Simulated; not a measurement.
# Na2− (doublet): wB97M-V, B2PLYP over a scan of the distance Na1–Na2, aug-cc-pVTZ

How well do these functionals follow the top wave-function level for Na2− (doublet) over a scan of the distance Na1–Na2?

Method: aug-cc-pVTZ, all electrons in the functionals, frozen cores in the correlation of double hybrids and RPA; program: unnamed code, Gaussian basis.

The runs, in order: wB97M-V, B2PLYP, at 2.835 Å; 3.169 Å; 3.539 Å; 3.798 Å; 4.247 Å; 4.947 Å; 5.679 Å; 6.610 Å; 7.895 Å; 9.443 Å; 12.288 Å.

51 further runs of the same task are left out: 22 for a known fault of the program, 25 that didn't finish, 4 set aside as unsound or not needed. Runs told in other sessions of the task aren't counted.

### Step 1. The system

The geometry derives from a PBE0/def2-TZVPD stationary point (not a proven minimum). One bond is set to the value named and the two fragments are kept rigid.

2 atoms, charge -1, spin multiplicity 2.

Atoms are counted from 1 here; the program's logs count them from 0.

No contacts short enough for the rule that draws bonds.

Coordinates:

```xyz
2
Na2
Na    0.00000    0.00000    0.00000
Na    0.00000    0.00000    3.53880
```

No dispersion term is added; wB97M-V holds VV10 nonlocal correlation.

The geometry shown and the zero of energy belong to the point 3.539 Å. The yardstick, FCI, and other wave-function levels (R restricted, U unrestricted, valence and pair active spaces) come from earlier runs.

### Step 2. wB97M-V, 2.835 Å

File in.yaml:

```yaml
crystal:
  periodic: [false, false, false]
  atoms:
    - {symbol: Na, position_ang: [0.000000, 0.000000, 0.000000]}
    - {symbol: Na, position_ang: [0.000000, 0.000000, 2.835000]}
basis:
  gaussian: {orbitals: aug-cc-pVTZ}
total_charge: -1
magnetization: {spin_polarized: true, initial_magnetization: 1}
hamiltonian: {xc: {name: wB97M-V}}
output: {forces: true, orbitals: {seedname: orbitals}}
```

Launch:

```sh
$ dft run in.yaml --threads 1 --pin off --events-out ev --progress --plain --max-ram 2393MiB
```

Log, cut to the lines that bear on the results:

```text
Functional definition: wB97M-V
  name "wB97M-V"
  cite "Mardirossian & Head-Gordon, J. Chem. Phys. 144, 214110 (2016) doi:10.1063/1.4952647"
  cite "Becke, J. Chem. Phys. 107, 8554 (1997) doi:10.1063/1.475007"
  cite "Vydrov & Van Voorhis, J. Chem. Phys. 133, 244103 (2010) doi:10.1063/1.3521275"
  # Of w^i u^j: cxij and so on, Table III.
[...]
  gx(w, u) = 1 - cx + cx01*u + cx10*w
  gss(w, u) = css00 + css04*u^4 + css10*w + css20*w^2 + css43*w^4*u^3
  gos(w, u) = cos00 + cos10*w + (cos20 + cos21*u)*w^2 + (cos60 + cos61*u)*w^6
[...]
      + integral(e_c_pw_mod_opposite_spin*gos(b97_w_opposite, b97_u_opposite)) + vv10(b, c)
630 factors; their error is unknown
264 factors; integrals over basis functions are off by at most 5.6e-5 eV
[...]
a density is far from that of the atoms, so the factors are made again for it
591 factors; integrals over basis functions are off by at most 3.1e-4 eV
283 factors; integrals over basis functions are off by at most 5.6e-5 eV
mean field -8831.77780879 eV, -324.5618480790 hartree, gradient 3.0e-5 eV, S^2 0.760537; 0 other end points of the search recorded, 0 dependent functions left out
[...]
reference -8831.77704525 eV, -324.5618200196 hartree; 12, 11 occupied and 88, 89 virtual orbitals, 591 factors
Total energy: -8831.77704525 eV, -324.5618200196 hartree
Atom 0 at     0.000000     0.000000     0.000000 Å, force    -0.000000     0.000000    -0.484069 eV/Å
Atom 1 at     0.000000     0.000000     2.835000 Å, force     0.000000    -0.000000     0.484069 eV/Å
Dipole moment:    -0.000000     0.000000     0.000000 e Å
```

Wall time 61 s (1 thread of Arm Neoverse V1, shared host); peak memory 0.39 GiB.

From the report: ⟨S²⟩ of the determinant 0.761 (pure doublet: 0.75).

### Step 3. wB97M-V, 3.169 Å

File in.yaml:

```yaml
crystal:
  periodic: [false, false, false]
  atoms:
    - {symbol: Na, position_ang: [0.000000, 0.000000, 0.000000]}
    - {symbol: Na, position_ang: [0.000000, 0.000000, 3.169000]}
basis:
  gaussian: {orbitals: aug-cc-pVTZ}
total_charge: -1
magnetization: {spin_polarized: true, initial_magnetization: 1}
hamiltonian: {xc: {name: wB97M-V}}
output: {orbitals: {seedname: orbitals}}
```

The command is unchanged.

Log, cut to the lines that bear on the results:

```text
Functional definition: wB97M-V
  name "wB97M-V"
  cite "Mardirossian & Head-Gordon, J. Chem. Phys. 144, 214110 (2016) doi:10.1063/1.4952647"
  cite "Becke, J. Chem. Phys. 107, 8554 (1997) doi:10.1063/1.475007"
  cite "Vydrov & Van Voorhis, J. Chem. Phys. 133, 244103 (2010) doi:10.1063/1.3521275"
  # Of w^i u^j: cxij and so on, Table III.
[...]
  gx(w, u) = 1 - cx + cx01*u + cx10*w
  gss(w, u) = css00 + css04*u^4 + css10*w + css20*w^2 + css43*w^4*u^3
  gos(w, u) = cos00 + cos10*w + (cos20 + cos21*u)*w^2 + (cos60 + cos61*u)*w^6
[...]
      + integral(e_c_pw_mod_opposite_spin*gos(b97_w_opposite, b97_u_opposite)) + vv10(b, c)
630 factors; their error is unknown
264 factors; integrals over basis functions are off by at most 6.2e-5 eV
[...]
a density is far from that of the atoms, so the factors are made again for it
581 factors; integrals over basis functions are off by at most 4.9e-4 eV
274 factors; integrals over basis functions are off by at most 6.2e-5 eV
mean field -8831.86960945 eV, -324.5652216911 hartree, gradient 2.5e-5 eV, S^2 0.761584; 0 other end points of the search recorded, 0 dependent functions left out
reference -8831.86889143 eV, -324.5651953043 hartree; 12, 11 occupied and 88, 89 virtual orbitals, 581 factors
Total energy: -8831.86889143 eV, -324.5651953043 hartree
```

It took 60 s on 1 thread of Arm Neoverse V1, shared host; peak memory 0.39 GiB.

From the report: ⟨S²⟩ of the determinant 0.762 (pure doublet: 0.75).

### Step 4. wB97M-V, 3.539 Å

Changes to in.yaml since step 3:

```diff
@@ -4,3 +4,3 @@
     - {symbol: Na, position_ang: [0.000000, 0.000000, 0.000000]}
-    - {symbol: Na, position_ang: [0.000000, 0.000000, 3.169000]}
+    - {symbol: Na, position_ang: [0.000000, 0.000000, 3.538800]}
 basis:
```

Same command.

Log, cut to the lines that bear on the results:

```text
Functional definition: wB97M-V
  name "wB97M-V"
  cite "Mardirossian & Head-Gordon, J. Chem. Phys. 144, 214110 (2016) doi:10.1063/1.4952647"
  cite "Becke, J. Chem. Phys. 107, 8554 (1997) doi:10.1063/1.475007"
  cite "Vydrov & Van Voorhis, J. Chem. Phys. 133, 244103 (2010) doi:10.1063/1.3521275"
  # Of w^i u^j: cxij and so on, Table III.
[...]
  gx(w, u) = 1 - cx + cx01*u + cx10*w
  gss(w, u) = css00 + css04*u^4 + css10*w + css20*w^2 + css43*w^4*u^3
  gos(w, u) = cos00 + cos10*w + (cos20 + cos21*u)*w^2 + (cos60 + cos61*u)*w^6
[...]
      + integral(e_c_pw_mod_opposite_spin*gos(b97_w_opposite, b97_u_opposite)) + vv10(b, c)
630 factors; their error is unknown
264 factors; integrals over basis functions are off by at most 7.2e-5 eV
[...]
a density is far from that of the atoms, so the factors are made again for it
582 factors; integrals over basis functions are off by at most 6.2e-4 eV
273 factors; integrals over basis functions are off by at most 7.2e-5 eV
mean field -8831.87038192 eV, -324.5652500788 hartree, gradient 2.0e-5 eV, S^2 0.761536; 0 other end points of the search recorded, 0 dependent functions left out
reference -8831.86986855 eV, -324.5652312129 hartree; 12, 11 occupied and 88, 89 virtual orbitals, 582 factors
Total energy: -8831.86986855 eV, -324.5652312129 hartree
```

It took 67 s on 1 thread of Arm Neoverse V1, shared host; peak memory 0.39 GiB.

From the report: ⟨S²⟩ of the determinant 0.762 (pure doublet: 0.75).

### Step 5. wB97M-V, 3.798 Å

File in.yaml:

```yaml
crystal:
  periodic: [false, false, false]
  atoms:
    - {symbol: Na, position_ang: [0.000000, 0.000000, 0.000000]}
    - {symbol: Na, position_ang: [0.000000, 0.000000, 3.798000]}
basis:
  gaussian: {orbitals: aug-cc-pVTZ}
total_charge: -1
magnetization: {spin_polarized: true, initial_magnetization: 1}
hamiltonian: {xc: {name: wB97M-V}}
output: {forces: true, orbitals: {seedname: orbitals}}
```

Launched as before.

Log, cut to the lines that bear on the results:

```text
Functional definition: wB97M-V
  name "wB97M-V"
  cite "Mardirossian & Head-Gordon, J. Chem. Phys. 144, 214110 (2016) doi:10.1063/1.4952647"
  cite "Becke, J. Chem. Phys. 107, 8554 (1997) doi:10.1063/1.475007"
  cite "Vydrov & Van Voorhis, J. Chem. Phys. 133, 244103 (2010) doi:10.1063/1.3521275"
  # Of w^i u^j: cxij and so on, Table III.
[...]
  gx(w, u) = 1 - cx + cx01*u + cx10*w
  gss(w, u) = css00 + css04*u^4 + css10*w + css20*w^2 + css43*w^4*u^3
  gos(w, u) = cos00 + cos10*w + (cos20 + cos21*u)*w^2 + (cos60 + cos61*u)*w^6
[...]
      + integral(e_c_pw_mod_opposite_spin*gos(b97_w_opposite, b97_u_opposite)) + vv10(b, c)
630 factors; their error is unknown
264 factors; integrals over basis functions are off by at most 8.0e-5 eV
[...]
mean field -8831.84239610 eV, -324.5642216189 hartree, gradient 1.7e-5 eV, S^2 0.761030; 5 other end points of the search recorded, 0 dependent functions left out
[...]
reference -8831.84203983 eV, -324.5642085263 hartree; 12, 11 occupied and 88, 89 virtual orbitals, 630 factors
Total energy: -8831.84203983 eV, -324.5642085263 hartree
Atom 0 at     0.000000     0.000000     0.000000 Å, force    -0.000000    -0.000000     0.130045 eV/Å
Atom 1 at     0.000000     0.000000     3.798000 Å, force    -0.000000    -0.000000    -0.130045 eV/Å
Dipole moment:     0.000000    -0.000000     0.000000 e Å
```

Wall time 67 s (1 thread of Arm Neoverse V1, shared host); peak memory 0.44 GiB.

From the report: ⟨S²⟩ of the determinant 0.761 (pure doublet: 0.75).

From 3.539 Å: +2.7 kJ/mol.

### Step 6. wB97M-V, 4.247 Å

Changes to in.yaml since step 5:

```diff
@@ -4,3 +4,3 @@
     - {symbol: Na, position_ang: [0.000000, 0.000000, 0.000000]}
-    - {symbol: Na, position_ang: [0.000000, 0.000000, 3.798000]}
+    - {symbol: Na, position_ang: [0.000000, 0.000000, 4.247000]}
 basis:
```

Launched as before.

Log, cut to the lines that bear on the results:

```text
Functional definition: wB97M-V
  name "wB97M-V"
  cite "Mardirossian & Head-Gordon, J. Chem. Phys. 144, 214110 (2016) doi:10.1063/1.4952647"
  cite "Becke, J. Chem. Phys. 107, 8554 (1997) doi:10.1063/1.475007"
  cite "Vydrov & Van Voorhis, J. Chem. Phys. 133, 244103 (2010) doi:10.1063/1.3521275"
  # Of w^i u^j: cxij and so on, Table III.
[...]
  gx(w, u) = 1 - cx + cx01*u + cx10*w
  gss(w, u) = css00 + css04*u^4 + css10*w + css20*w^2 + css43*w^4*u^3
  gos(w, u) = cos00 + cos10*w + (cos20 + cos21*u)*w^2 + (cos60 + cos61*u)*w^6
[...]
      + integral(e_c_pw_mod_opposite_spin*gos(b97_w_opposite, b97_u_opposite)) + vv10(b, c)
630 factors; their error is unknown
264 factors; integrals over basis functions are off by at most 8.9e-5 eV
[...]
mean field -8831.77513287 eV, -324.5617497409 hartree, gradient 8.7e-6 eV, S^2 0.761143; 5 other end points of the search recorded, 0 dependent functions left out
[...]
reference -8831.77492607 eV, -324.5617421411 hartree; 12, 11 occupied and 88, 89 virtual orbitals, 630 factors
Total energy: -8831.77492607 eV, -324.5617421411 hartree
Atom 0 at     0.000000     0.000000     0.000000 Å, force     0.000000    -0.000000     0.161199 eV/Å
Atom 1 at     0.000000     0.000000     4.247000 Å, force    -0.000000    -0.000000    -0.161199 eV/Å
Dipole moment:     0.000000    -0.000000     0.000000 e Å
```

Run time: 42 s. Hardware: 1 thread of Arm Neoverse V1, shared host; peak memory 0.39 GiB.

From the report: ⟨S²⟩ of the determinant 0.761 (pure doublet: 0.75).

From 3.539 Å: +9.2 kJ/mol.

### Step 7. wB97M-V, 4.947 Å

Changes to in.yaml since step 6:

```diff
@@ -4,3 +4,3 @@
     - {symbol: Na, position_ang: [0.000000, 0.000000, 0.000000]}
-    - {symbol: Na, position_ang: [0.000000, 0.000000, 4.247000]}
+    - {symbol: Na, position_ang: [0.000000, 0.000000, 4.947000]}
 basis:
```

Same command.

Log, cut to the lines that bear on the results:

```text
Functional definition: wB97M-V
  name "wB97M-V"
  cite "Mardirossian & Head-Gordon, J. Chem. Phys. 144, 214110 (2016) doi:10.1063/1.4952647"
  cite "Becke, J. Chem. Phys. 107, 8554 (1997) doi:10.1063/1.475007"
  cite "Vydrov & Van Voorhis, J. Chem. Phys. 133, 244103 (2010) doi:10.1063/1.3521275"
  # Of w^i u^j: cxij and so on, Table III.
[...]
  gx(w, u) = 1 - cx + cx01*u + cx10*w
  gss(w, u) = css00 + css04*u^4 + css10*w + css20*w^2 + css43*w^4*u^3
  gos(w, u) = cos00 + cos10*w + (cos20 + cos21*u)*w^2 + (cos60 + cos61*u)*w^6
[...]
      + integral(e_c_pw_mod_opposite_spin*gos(b97_w_opposite, b97_u_opposite)) + vv10(b, c)
630 factors; their error is unknown
264 factors; integrals over basis functions are off by at most 9.4e-5 eV
[...]
mean field -8831.66366186 eV, -324.5576532566 hartree, gradient 2.2e-5 eV, S^2 0.763983; 5 other end points of the search recorded, 0 dependent functions left out
[...]
reference -8831.66350438 eV, -324.5576474694 hartree; 12, 11 occupied and 88, 89 virtual orbitals, 630 factors
Total energy: -8831.66350438 eV, -324.5576474694 hartree
Atom 0 at     0.000000     0.000000     0.000000 Å, force    -0.000000     0.000000     0.149708 eV/Å
Atom 1 at     0.000000     0.000000     4.947000 Å, force     0.000000    -0.000000    -0.149708 eV/Å
Dipole moment:    -0.000000     0.000000    -0.000000 e Å
```

Wall time 56 s (1 thread of Arm Neoverse V1, shared host); peak memory 0.43 GiB.

From the report: ⟨S²⟩ of the determinant 0.764 (pure doublet: 0.75).

From 3.539 Å: +19.9 kJ/mol.

### Step 8. wB97M-V, 5.679 Å

File in.yaml:

```yaml
crystal:
  periodic: [false, false, false]
  atoms:
    - {symbol: Na, position_ang: [0.000000, 0.000000, 0.000000]}
    - {symbol: Na, position_ang: [0.000000, 0.000000, 5.679000]}
basis:
  gaussian: {orbitals: aug-cc-pVTZ}
total_charge: -1
magnetization: {spin_polarized: true, initial_magnetization: 1}
hamiltonian: {xc: {name: wB97M-V}}
output: {orbitals: {seedname: orbitals}}
```

Same command.

Log, cut to the lines that bear on the results:

```text
Functional definition: wB97M-V
  name "wB97M-V"
  cite "Mardirossian & Head-Gordon, J. Chem. Phys. 144, 214110 (2016) doi:10.1063/1.4952647"
  cite "Becke, J. Chem. Phys. 107, 8554 (1997) doi:10.1063/1.475007"
  cite "Vydrov & Van Voorhis, J. Chem. Phys. 133, 244103 (2010) doi:10.1063/1.3521275"
  # Of w^i u^j: cxij and so on, Table III.
[...]
  gx(w, u) = 1 - cx + cx01*u + cx10*w
  gss(w, u) = css00 + css04*u^4 + css10*w + css20*w^2 + css43*w^4*u^3
  gos(w, u) = cos00 + cos10*w + (cos20 + cos21*u)*w^2 + (cos60 + cos61*u)*w^6
[...]
      + integral(e_c_pw_mod_opposite_spin*gos(b97_w_opposite, b97_u_opposite)) + vv10(b, c)
630 factors; their error is unknown
264 factors; integrals over basis functions are off by at most 1.1e-4 eV
[...]
mean field -8831.56769187 eV, -324.5541264246 hartree, gradient 7.9e-6 eV, S^2 0.768636; 5 other end points of the search recorded, 0 dependent functions left out
reference -8831.56750950 eV, -324.5541197225 hartree; 12, 11 occupied and 88, 89 virtual orbitals, 630 factors
Total energy: -8831.56750950 eV, -324.5541197225 hartree
```

Wall time 60 s (1 thread of Arm Neoverse V1, shared host); peak memory 0.4 GiB.

From the report: ⟨S²⟩ of the determinant 0.769 (pure doublet: 0.75).

From 3.539 Å: +29.2 kJ/mol.

### Step 9. wB97M-V, 6.610 Å

Changes to in.yaml since step 8:

```diff
@@ -4,3 +4,3 @@
     - {symbol: Na, position_ang: [0.000000, 0.000000, 0.000000]}
-    - {symbol: Na, position_ang: [0.000000, 0.000000, 5.679000]}
+    - {symbol: Na, position_ang: [0.000000, 0.000000, 6.610000]}
 basis:
```

Same command.

Log, cut to the lines that bear on the results:

```text
Functional definition: wB97M-V
  name "wB97M-V"
  cite "Mardirossian & Head-Gordon, J. Chem. Phys. 144, 214110 (2016) doi:10.1063/1.4952647"
  cite "Becke, J. Chem. Phys. 107, 8554 (1997) doi:10.1063/1.475007"
  cite "Vydrov & Van Voorhis, J. Chem. Phys. 133, 244103 (2010) doi:10.1063/1.3521275"
  # Of w^i u^j: cxij and so on, Table III.
[...]
  gx(w, u) = 1 - cx + cx01*u + cx10*w
  gss(w, u) = css00 + css04*u^4 + css10*w + css20*w^2 + css43*w^4*u^3
  gos(w, u) = cos00 + cos10*w + (cos20 + cos21*u)*w^2 + (cos60 + cos61*u)*w^6
[...]
      + integral(e_c_pw_mod_opposite_spin*gos(b97_w_opposite, b97_u_opposite)) + vv10(b, c)
630 factors; their error is unknown
264 factors; integrals over basis functions are off by at most 1.3e-4 eV
[...]
mean field -8831.48323008 eV, -324.5510225113 hartree, gradient 1.3e-5 eV, S^2 0.775141; 5 other end points of the search recorded, 0 dependent functions left out
reference -8831.48300703 eV, -324.5510143143 hartree; 12, 11 occupied and 88, 89 virtual orbitals, 630 factors
Total energy: -8831.48300703 eV, -324.5510143143 hartree
```

It took 79 s on 1 thread of Arm Neoverse V1, shared host; peak memory 0.43 GiB.

From the report: ⟨S²⟩ of the determinant 0.775 (pure doublet: 0.75).

From 3.539 Å: +37.3 kJ/mol.

### Step 10. wB97M-V, 7.895 Å

File in.yaml:

```yaml
crystal:
  periodic: [false, false, false]
  atoms:
    - {symbol: Na, position_ang: [0.000000, 0.000000, 0.000000]}
    - {symbol: Na, position_ang: [0.000000, 0.000000, 7.895000]}
basis:
  gaussian: {orbitals: aug-cc-pVTZ}
total_charge: -1
magnetization: {spin_polarized: true, initial_magnetization: 1}
hamiltonian: {xc: {name: wB97M-V}}
output: {forces: true, orbitals: {seedname: orbitals}}
```

The command is unchanged.

Log, cut to the lines that bear on the results:

```text
Functional definition: wB97M-V
  name "wB97M-V"
  cite "Mardirossian & Head-Gordon, J. Chem. Phys. 144, 214110 (2016) doi:10.1063/1.4952647"
  cite "Becke, J. Chem. Phys. 107, 8554 (1997) doi:10.1063/1.475007"
  cite "Vydrov & Van Voorhis, J. Chem. Phys. 133, 244103 (2010) doi:10.1063/1.3521275"
  # Of w^i u^j: cxij and so on, Table III.
[...]
  gx(w, u) = 1 - cx + cx01*u + cx10*w
  gss(w, u) = css00 + css04*u^4 + css10*w + css20*w^2 + css43*w^4*u^3
  gos(w, u) = cos00 + cos10*w + (cos20 + cos21*u)*w^2 + (cos60 + cos61*u)*w^6
[...]
      + integral(e_c_pw_mod_opposite_spin*gos(b97_w_opposite, b97_u_opposite)) + vv10(b, c)
630 factors; their error is unknown
264 factors; integrals over basis functions are off by at most 1.3e-4 eV
[...]
mean field -8831.40897111 eV, -324.5482935442 hartree, gradient 7.9e-6 eV, S^2 0.781503; 5 other end points of the search recorded, 0 dependent functions left out
[...]
reference -8831.40870655 eV, -324.5482838220 hartree; 12, 11 occupied and 88, 89 virtual orbitals, 630 factors
Total energy: -8831.40870655 eV, -324.5482838220 hartree
Atom 0 at     0.000000     0.000000     0.000000 Å, force     0.000000     0.000000     0.044072 eV/Å
Atom 1 at     0.000000     0.000000     7.895000 Å, force    -0.000000    -0.000000    -0.044072 eV/Å
Dipole moment:     0.000000    -0.000000     0.000000 e Å
```

Run time: 74 s. Hardware: 1 thread of Arm Neoverse V1, shared host; peak memory 0.43 GiB.

From the report: ⟨S²⟩ of the determinant 0.782 (pure doublet: 0.75).

From 3.539 Å: +44.5 kJ/mol.

### Step 11. wB97M-V, 9.443 Å

File in.yaml:

```yaml
crystal:
  periodic: [false, false, false]
  atoms:
    - {symbol: Na, position_ang: [0.000000, 0.000000, 0.000000]}
    - {symbol: Na, position_ang: [0.000000, 0.000000, 9.443000]}
basis:
  gaussian: {orbitals: aug-cc-pVTZ}
total_charge: -1
magnetization: {spin_polarized: true, initial_magnetization: 1}
hamiltonian: {xc: {name: wB97M-V}}
output: {orbitals: {seedname: orbitals}}
```

The command is unchanged.

Log, cut to the lines that bear on the results:

```text
Functional definition: wB97M-V
  name "wB97M-V"
  cite "Mardirossian & Head-Gordon, J. Chem. Phys. 144, 214110 (2016) doi:10.1063/1.4952647"
  cite "Becke, J. Chem. Phys. 107, 8554 (1997) doi:10.1063/1.475007"
  cite "Vydrov & Van Voorhis, J. Chem. Phys. 133, 244103 (2010) doi:10.1063/1.3521275"
  # Of w^i u^j: cxij and so on, Table III.
[...]
  gx(w, u) = 1 - cx + cx01*u + cx10*w
  gss(w, u) = css00 + css04*u^4 + css10*w + css20*w^2 + css43*w^4*u^3
  gos(w, u) = cos00 + cos10*w + (cos20 + cos21*u)*w^2 + (cos60 + cos61*u)*w^6
[...]
      + integral(e_c_pw_mod_opposite_spin*gos(b97_w_opposite, b97_u_opposite)) + vv10(b, c)
630 factors; their error is unknown
264 factors; integrals over basis functions are off by at most 1.2e-4 eV
[...]
mean field -8831.35883863 eV, -324.5464512097 hartree, gradient 8.5e-6 eV, S^2 0.785545; 5 other end points of the search recorded, 0 dependent functions left out
reference -8831.35852817 eV, -324.5464398005 hartree; 12, 11 occupied and 88, 89 virtual orbitals, 630 factors
Total energy: -8831.35852817 eV, -324.5464398005 hartree
```

Run time: 90 s. Hardware: 1 thread of Arm Neoverse V1, shared host; peak memory 0.43 GiB.

From the report: ⟨S²⟩ of the determinant 0.786 (pure doublet: 0.75).

From 3.539 Å: +49.3 kJ/mol.

### Step 12. wB97M-V, 12.288 Å

Changes to in.yaml since step 11:

```diff
@@ -4,3 +4,3 @@
     - {symbol: Na, position_ang: [0.000000, 0.000000, 0.000000]}
-    - {symbol: Na, position_ang: [0.000000, 0.000000, 9.443000]}
+    - {symbol: Na, position_ang: [0.000000, 0.000000, 12.288000]}
 basis:
```

Same command.

Log, cut to the lines that bear on the results:

```text
Functional definition: wB97M-V
  name "wB97M-V"
  cite "Mardirossian & Head-Gordon, J. Chem. Phys. 144, 214110 (2016) doi:10.1063/1.4952647"
  cite "Becke, J. Chem. Phys. 107, 8554 (1997) doi:10.1063/1.475007"
  cite "Vydrov & Van Voorhis, J. Chem. Phys. 133, 244103 (2010) doi:10.1063/1.3521275"
  # Of w^i u^j: cxij and so on, Table III.
[...]
  gx(w, u) = 1 - cx + cx01*u + cx10*w
  gss(w, u) = css00 + css04*u^4 + css10*w + css20*w^2 + css43*w^4*u^3
  gos(w, u) = cos00 + cos10*w + (cos20 + cos21*u)*w^2 + (cos60 + cos61*u)*w^6
[...]
      + integral(e_c_pw_mod_opposite_spin*gos(b97_w_opposite, b97_u_opposite)) + vv10(b, c)
630 factors; their error is unknown
264 factors; integrals over basis functions are off by at most 1.2e-4 eV
[...]
mean field -8831.32755842 eV, -324.5453016830 hartree, gradient 3.9e-6 eV, S^2 0.782400; 5 other end points of the search recorded, 0 dependent functions left out
reference -8831.32721135 eV, -324.5452889285 hartree; 12, 11 occupied and 88, 89 virtual orbitals, 630 factors
Total energy: -8831.32721135 eV, -324.5452889285 hartree
```

It took 79 s on 1 thread of Arm Neoverse V1, shared host; peak memory 0.42 GiB.

From the report: ⟨S²⟩ of the determinant 0.782 (pure doublet: 0.75).

From 3.539 Å: +52.4 kJ/mol.

(Continued in part 2 of 2.)
